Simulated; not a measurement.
**PS (quartet): wB97M-V, B2PLYP over vertical spin and charge gaps, def2-QZVPP**

Aim: run PS (quartet) with these functionals over vertical spin and charge gaps, and hold them against the top wave-function level at the same points.

Program: an electronic-structure code, Gaussian basis. Level of theory: def2-QZVPP, all electrons in the functionals, frozen cores in the correlation of double hybrids and RPA. These are calculated values, not measurements.

To be run: wB97M-V, B2PLYP, at charge 0, quartet; charge 0, doublet; charge 0, sextet; charge 1, triplet; charge 1, quintet.

### 1 The geometry

The geometry is a PBE0/def2-TZVP stationary point (not a proven minimum).

2 atoms, charge 0, spin multiplicity 4.

Atoms are counted from 1 here; the program's logs count them from 0.

Bond lengths: P1–S2 2.137 Å.

Geometry (Å):

```
P     0.0000    0.0000    0.0000
S     0.0000    0.0000    2.1370
```

No dispersion term is added; wB97M-V holds VV10 nonlocal correlation.

The geometry shown and the zero of energy belong to the point charge 0, quartet. The yardstick, UCCSD(T), and other wave-function levels (R restricted, U unrestricted, valence and pair active spaces) come from earlier runs.

### 2 wB97M-V, charge 0, quartet

in.yaml

```yaml
crystal:
  periodic: [false, false, false]
  atoms:
    - {symbol: P, position_ang: [0.000000, 0.000000, 0.000000]}
    - {symbol: S, position_ang: [0.000000, 0.000000, 2.137000]}
basis:
  gaussian: {orbitals: "def2-QZVPP.json"}
magnetization: {spin_polarized: true, initial_magnetization: 3}
hamiltonian: {xc: {name: wB97M-V}}
output: {orbitals: {seedname: orbitals}}
```

Run with:

```sh
dft run in.yaml --threads 1 --pin off --events-out ev --progress --plain --max-ram 2393MiB
```

What it wrote:

```text
Functional definition: wB97M-V
  name "wB97M-V"
  cite "Mardirossian & Head-Gordon, J. Chem. Phys. 144, 214110 (2016) doi:10.1063/1.4952647"
  cite "Becke, J. Chem. Phys. 107, 8554 (1997) doi:10.1063/1.475007"
  cite "Vydrov & Van Voorhis, J. Chem. Phys. 133, 244103 (2010) doi:10.1063/1.3521275"
  # Of w^i u^j: cxij and so on, Table III.
  parameter omega = 0.3/bohr
  parameter cx = 0.15
  parameter cx01 = 1.007
  parameter cx10 = 0.259
  parameter css00 = 0.443
  parameter css04 = -1.437
  parameter css10 = -4.535
  parameter css20 = -3.390
  parameter css43 = 4.278
  parameter cos00 = 1.000
  parameter cos10 = 1.358
  parameter cos20 = 2.924
  parameter cos21 = -8.812
  parameter cos60 = -1.390
  parameter cos61 = 9.142
  parameter b = 6.0
  parameter c = 0.01
  gx(w, u) = 1 - cx + cx01*u + cx10*w
  gss(w, u) = css00 + css04*u^4 + css10*w + css20*w^2 + css43*w^4*u^3
  gos(w, u) = cos00 + cos10*w + (cos20 + cos21*u)*w^2 + (cos60 + cos61*u)*w^6
  exchange = spin_sum(e_x_unif_sr(omega)*gx(b97_w, b97_u_x)) + cx*exact_x_sr(omega) + exact_x_lr(omega)
  correlation = spin_sum(e_c_pw_mod_same_spin*gss(b97_w, b97_u_same))
      + integral(e_c_pw_mod_opposite_spin*gos(b97_w_opposite, b97_u_opposite)) + vv10(b, c)
686 factors; their error is unknown
114 factors; integrals over basis functions are off by at most 9.8e-5 eV
mean field evaluation 1: about -20120.9280 eV, gradient 5.5e0 eV
mean field evaluation 2: about -20121.1269 eV, gradient 2.5e0 eV
mean field evaluation 4: about -20121.1713 eV, gradient 4.1e-1 eV
mean field evaluation 8: about -20121.1902 eV, gradient 3.8e-2 eV
mean field evaluation 16: about -20121.1903 eV, gradient 3.2e-5 eV
mean field -20121.19025268 eV, -739.4401031533 hartree, gradient 3.2e-5 eV, S^2 3.756576; 1 other end points of the search recorded, 0 dependent functions left out
reference -20121.19028489 eV, -739.4401043372 hartree; 17, 14 occupied and 123, 126 virtual orbitals, 686 factors
Total energy: -20121.19028489 eV, -739.4401043372 hartree
```

It took 8 s on 1 thread of AMD EPYC 7R43, shared host; peak memory 0.34 GiB.

From the report: ⟨S²⟩ of the determinant 3.757 (pure quartet: 3.75).

### 3 wB97M-V, charge 0, doublet

in.yaml, as its differences from that of step 2:

```diff
@@ -7,3 +7,3 @@
   gaussian: {orbitals: "def2-QZVPP.json"}
-magnetization: {spin_polarized: true, initial_magnetization: 3}
+magnetization: {spin_polarized: true, initial_magnetization: 1}
 hamiltonian: {xc: {name: wB97M-V}}
```

The command is unchanged.

What it wrote:

```text
Functional definition: wB97M-V
  name "wB97M-V"
  cite "Mardirossian & Head-Gordon, J. Chem. Phys. 144, 214110 (2016) doi:10.1063/1.4952647"
  cite "Becke, J. Chem. Phys. 107, 8554 (1997) doi:10.1063/1.475007"
  cite "Vydrov & Van Voorhis, J. Chem. Phys. 133, 244103 (2010) doi:10.1063/1.3521275"
  # Of w^i u^j: cxij and so on, Table III.
  parameter omega = 0.3/bohr
  parameter cx = 0.15
  parameter cx01 = 1.007
  parameter cx10 = 0.259
  parameter css00 = 0.443
  parameter css04 = -1.437
  parameter css10 = -4.535
  parameter css20 = -3.390
  parameter css43 = 4.278
  parameter cos00 = 1.000
  parameter cos10 = 1.358
  parameter cos20 = 2.924
  parameter cos21 = -8.812
  parameter cos60 = -1.390
  parameter cos61 = 9.142
  parameter b = 6.0
  parameter c = 0.01
  gx(w, u) = 1 - cx + cx01*u + cx10*w
  gss(w, u) = css00 + css04*u^4 + css10*w + css20*w^2 + css43*w^4*u^3
  gos(w, u) = cos00 + cos10*w + (cos20 + cos21*u)*w^2 + (cos60 + cos61*u)*w^6
  exchange = spin_sum(e_x_unif_sr(omega)*gx(b97_w, b97_u_x)) + cx*exact_x_sr(omega) + exact_x_lr(omega)
  correlation = spin_sum(e_c_pw_mod_same_spin*gss(b97_w, b97_u_same))
      + integral(e_c_pw_mod_opposite_spin*gos(b97_w_opposite, b97_u_opposite)) + vv10(b, c)
686 factors; their error is unknown
114 factors; integrals over basis functions are off by at most 9.8e-5 eV
mean field evaluation 1: about -20121.7218 eV, gradient 1.2e1 eV
mean field evaluation 2: about -20120.2225 eV, gradient 2.1e1 eV
mean field evaluation 4: about -20122.6810 eV, gradient 3.9e-1 eV
mean field evaluation 8: about -20122.6863 eV, gradient 1.1e-1 eV
mean field evaluation 16: about -20122.7050 eV, gradient 9.3e-3 eV
mean field evaluation 32: about -20122.5479 eV, gradient 1.5e0 eV
mean field -20122.70502461 eV, -739.4957699951 hartree, gradient 1.2e-5 eV, S^2 0.779057; 2 other end points of the search recorded, 0 dependent functions left out
reference -20122.70505719 eV, -739.4957711922 hartree; 16, 15 occupied and 124, 125 virtual orbitals, 686 factors
Total energy: -20122.70505719 eV, -739.4957711922 hartree
```

It took 20 s on 1 thread of AMD EPYC 7R43, shared host; peak memory 0.43 GiB.

From the report: ⟨S²⟩ of the determinant 0.779 (pure doublet: 0.75).

From charge 0, quartet: -1.515 eV.

### 4 wB97M-V, charge 0, sextet

in.yaml, as its differences from that of step 3:

```diff
@@ -7,3 +7,3 @@
   gaussian: {orbitals: "def2-QZVPP.json"}
-magnetization: {spin_polarized: true, initial_magnetization: 1}
+magnetization: {spin_polarized: true, initial_magnetization: 5}
 hamiltonian: {xc: {name: wB97M-V}}
```

Same command.

What it wrote:

```text
Functional definition: wB97M-V
  name "wB97M-V"
  cite "Mardirossian & Head-Gordon, J. Chem. Phys. 144, 214110 (2016) doi:10.1063/1.4952647"
  cite "Becke, J. Chem. Phys. 107, 8554 (1997) doi:10.1063/1.475007"
  cite "Vydrov & Van Voorhis, J. Chem. Phys. 133, 244103 (2010) doi:10.1063/1.3521275"
  # Of w^i u^j: cxij and so on, Table III.
  parameter omega = 0.3/bohr
  parameter cx = 0.15
  parameter cx01 = 1.007
  parameter cx10 = 0.259
  parameter css00 = 0.443
  parameter css04 = -1.437
  parameter css10 = -4.535
  parameter css20 = -3.390
  parameter css43 = 4.278
  parameter cos00 = 1.000
  parameter cos10 = 1.358
  parameter cos20 = 2.924
  parameter cos21 = -8.812
  parameter cos60 = -1.390
  parameter cos61 = 9.142
  parameter b = 6.0
  parameter c = 0.01
  gx(w, u) = 1 - cx + cx01*u + cx10*w
  gss(w, u) = css00 + css04*u^4 + css10*w + css20*w^2 + css43*w^4*u^3
  gos(w, u) = cos00 + cos10*w + (cos20 + cos21*u)*w^2 + (cos60 + cos61*u)*w^6
  exchange = spin_sum(e_x_unif_sr(omega)*gx(b97_w, b97_u_x)) + cx*exact_x_sr(omega) + exact_x_lr(omega)
  correlation = spin_sum(e_c_pw_mod_same_spin*gss(b97_w, b97_u_same))
      + integral(e_c_pw_mod_opposite_spin*gos(b97_w_opposite, b97_u_opposite)) + vv10(b, c)
686 factors; their error is unknown
114 factors; integrals over basis functions are off by at most 9.8e-5 eV
mean field evaluation 1: about -20115.1255 eV, gradient 9.6e0 eV
mean field evaluation 2: about -20115.7222 eV, gradient 5.7e0 eV
mean field evaluation 4: about -20115.8502 eV, gradient 2.9e-1 eV
mean field evaluation 8: about -20115.8655 eV, gradient 8.8e-3 eV
mean field evaluation 16: about -20115.8655 eV, gradient 5.1e-5 eV
mean field -20115.86549006 eV, -739.2444217362 hartree, gradient 1.4e-5 eV, S^2 8.752046; 1 other end points of the search recorded, 0 dependent functions left out
reference -20115.86551959 eV, -739.2444228215 hartree; 18, 13 occupied and 122, 127 virtual orbitals, 686 factors
Total energy: -20115.86551959 eV, -739.2444228215 hartree
```

It took 20 s on 1 thread of AMD EPYC 7R43, shared host; peak memory 0.44 GiB.

From the report: ⟨S²⟩ of the determinant 8.752 (pure sextet: 8.75).

From charge 0, quartet: +5.325 eV.

### 5 wB97M-V, charge 1, triplet

in.yaml, as its differences from that of step 4:

```diff
@@ -7,3 +7,4 @@
   gaussian: {orbitals: "def2-QZVPP.json"}
-magnetization: {spin_polarized: true, initial_magnetization: 5}
+total_charge: 1
+magnetization: {spin_polarized: true, initial_magnetization: 2}
 hamiltonian: {xc: {name: wB97M-V}}
```

Same command.

What it wrote:

```text
Functional definition: wB97M-V
  name "wB97M-V"
  cite "Mardirossian & Head-Gordon, J. Chem. Phys. 144, 214110 (2016) doi:10.1063/1.4952647"
  cite "Becke, J. Chem. Phys. 107, 8554 (1997) doi:10.1063/1.475007"
  cite "Vydrov & Van Voorhis, J. Chem. Phys. 133, 244103 (2010) doi:10.1063/1.3521275"
  # Of w^i u^j: cxij and so on, Table III.
  parameter omega = 0.3/bohr
  parameter cx = 0.15
  parameter cx01 = 1.007
  parameter cx10 = 0.259
  parameter css00 = 0.443
  parameter css04 = -1.437
  parameter css10 = -4.535
  parameter css20 = -3.390
  parameter css43 = 4.278
  parameter cos00 = 1.000
  parameter cos10 = 1.358
  parameter cos20 = 2.924
  parameter cos21 = -8.812
  parameter cos60 = -1.390
  parameter cos61 = 9.142
  parameter b = 6.0
  parameter c = 0.01
  gx(w, u) = 1 - cx + cx01*u + cx10*w
  gss(w, u) = css00 + css04*u^4 + css10*w + css20*w^2 + css43*w^4*u^3
  gos(w, u) = cos00 + cos10*w + (cos20 + cos21*u)*w^2 + (cos60 + cos61*u)*w^6
  exchange = spin_sum(e_x_unif_sr(omega)*gx(b97_w, b97_u_x)) + cx*exact_x_sr(omega) + exact_x_lr(omega)
  correlation = spin_sum(e_c_pw_mod_same_spin*gss(b97_w, b97_u_same))
      + integral(e_c_pw_mod_opposite_spin*gos(b97_w_opposite, b97_u_opposite)) + vv10(b, c)
686 factors; their error is unknown
114 factors; integrals over basis functions are off by at most 9.8e-5 eV
mean field evaluation 1: about -20111.0037 eV, gradient 1.4e1 eV
mean field evaluation 2: about -20111.0734 eV, gradient 1.4e1 eV
mean field evaluation 4: about -20112.0904 eV, gradient 4.5e-1 eV
mean field evaluation 8: about -20112.1067 eV, gradient 9.6e-2 eV
mean field evaluation 16: about -20112.1068 eV, gradient 2.5e-4 eV
mean field evaluation 32: about -20112.5090 eV, gradient 1.7e-5 eV
mean field -20112.50896621 eV, -739.1210717601 hartree, gradient 1.7e-5 eV, S^2 2.004322; 6 other end points of the search recorded, 0 dependent functions left out
reference -20112.50900356 eV, -739.1210731324 hartree; 16, 14 occupied and 124, 126 virtual orbitals, 686 factors
Total energy: -20112.50900356 eV, -739.1210731324 hartree
```

It took 23 s on 1 thread of AMD EPYC 7R43, shared host; peak memory 0.36 GiB.

From the report: ⟨S²⟩ of the determinant 2.004 (pure triplet: 2.00).

From charge 0, quartet: +8.681 eV.

### 6 wB97M-V, charge 1, quintet

in.yaml, as its differences from that of step 5:

```diff
@@ -8,3 +8,3 @@
 total_charge: 1
-magnetization: {spin_polarized: true, initial_magnetization: 2}
+magnetization: {spin_polarized: true, initial_magnetization: 4}
 hamiltonian: {xc: {name: wB97M-V}}
```

Launched as before.

What it wrote:

```text
Functional definition: wB97M-V
  name "wB97M-V"
  cite "Mardirossian & Head-Gordon, J. Chem. Phys. 144, 214110 (2016) doi:10.1063/1.4952647"
  cite "Becke, J. Chem. Phys. 107, 8554 (1997) doi:10.1063/1.475007"
  cite "Vydrov & Van Voorhis, J. Chem. Phys. 133, 244103 (2010) doi:10.1063/1.3521275"
  # Of w^i u^j: cxij and so on, Table III.
  parameter omega = 0.3/bohr
  parameter cx = 0.15
  parameter cx01 = 1.007
  parameter cx10 = 0.259
  parameter css00 = 0.443
  parameter css04 = -1.437
  parameter css10 = -4.535
  parameter css20 = -3.390
  parameter css43 = 4.278
  parameter cos00 = 1.000
  parameter cos10 = 1.358
  parameter cos20 = 2.924
  parameter cos21 = -8.812
  parameter cos60 = -1.390
  parameter cos61 = 9.142
  parameter b = 6.0
  parameter c = 0.01
  gx(w, u) = 1 - cx + cx01*u + cx10*w
  gss(w, u) = css00 + css04*u^4 + css10*w + css20*w^2 + css43*w^4*u^3
  gos(w, u) = cos00 + cos10*w + (cos20 + cos21*u)*w^2 + (cos60 + cos61*u)*w^6
  exchange = spin_sum(e_x_unif_sr(omega)*gx(b97_w, b97_u_x)) + cx*exact_x_sr(omega) + exact_x_lr(omega)
  correlation = spin_sum(e_c_pw_mod_same_spin*gss(b97_w, b97_u_same))
      + integral(e_c_pw_mod_opposite_spin*gos(b97_w_opposite, b97_u_opposite)) + vv10(b, c)
686 factors; their error is unknown
114 factors; integrals over basis functions are off by at most 9.8e-5 eV
mean field evaluation 1: about -20110.3424 eV, gradient 8.2e0 eV
mean field evaluation 2: about -20110.6116 eV, gradient 3.4e0 eV
mean field evaluation 4: about -20110.6437 eV, gradient 2.5e-1 eV
mean field evaluation 8: about -20110.6584 eV, gradient 7.6e-3 eV
mean field evaluation 16: about -20110.6584 eV, gradient 8.7e-5 eV
mean field -20110.65841995 eV, -739.0530654392 hartree, gradient 2.3e-5 eV, S^2 6.007244; 1 other end points of the search recorded, 0 dependent functions left out
reference -20110.65845678 eV, -739.0530667927 hartree; 17, 13 occupied and 123, 127 virtual orbitals, 686 factors
Total energy: -20110.65845678 eV, -739.0530667927 hartree
```

Run time: 11 s. Hardware: 1 thread of AMD EPYC 7R43, shared host; peak memory 0.35 GiB.

From the report: ⟨S²⟩ of the determinant 6.007 (pure quintet: 6.00).

From charge 0, quartet: +10.532 eV.

[end of part 1 of 2]
